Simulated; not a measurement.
# TiAl: computed property card

TiAl (L1₀ or tetragonal B2, P4/mmm), a = b = 2.822 Å, c = 4.077 Å, α = β = γ = 90.00°.

Space group P4/mmm (No. 123), L1₀ or tetragonal B2; conventional cell a = 2.8218 Å, b = 2.8218 Å, c = 4.0774 Å, α = 90.00°, β = 90.00°, γ = 90.00°.

Method: DFT-PBE with PAW potentials. The cell and atoms are relaxed at this level. Other levels are named where they apply.

Cell and energy:

```json
{
 "volume_per_atom": "16.23 Å³",
 "density": "3.83 g/cm³",
 "Formation energy from the elements (no fitted shifts)": "-0.40 eV/atom"
}
```

Electronic structure:

```json
{
  "electronic_character": "metallic (no gap)",
  "Density of states at the Fermi level": "0.90 states/eV per atom (mean over ±0.08 eV)"
}
```

Mechanics:

```json
{
 "Bulk modulus (Birch–Murnaghan fit)": "113 GPa",
 "Pressure derivative B′": "3.9"
}
```

Measured values beside these (the calculation is for a static lattice, so differences also hold thermal and zero-point effects unless the basis says static lattice):

```tsv
quantity	measured	PBE	basis and source
c (Å)	4.077	4.077	temperature not stated; as given in Rajendra R. Zope, Y. Mishin, Physical review. B, Condensed matter (2003), arXiv:cond-mat/0306298
ΔH_f (eV/atom)	-0.38	-0.40	temperature not stated; as given in Rajendra R. Zope, Y. Mishin, Physical review. B, Condensed matter (2003), arXiv:cond-mat/0306298
```

The cell was relaxed with PBE under the symmetry of its start. The run is not spin-polarised. Axis ratios of metals converge slowly with the k-mesh, so a and c are less sure than the volume. The references are the lowest solids computed at this level, not always the standard phases.

Potentials: the later of the program's two PAW sets.
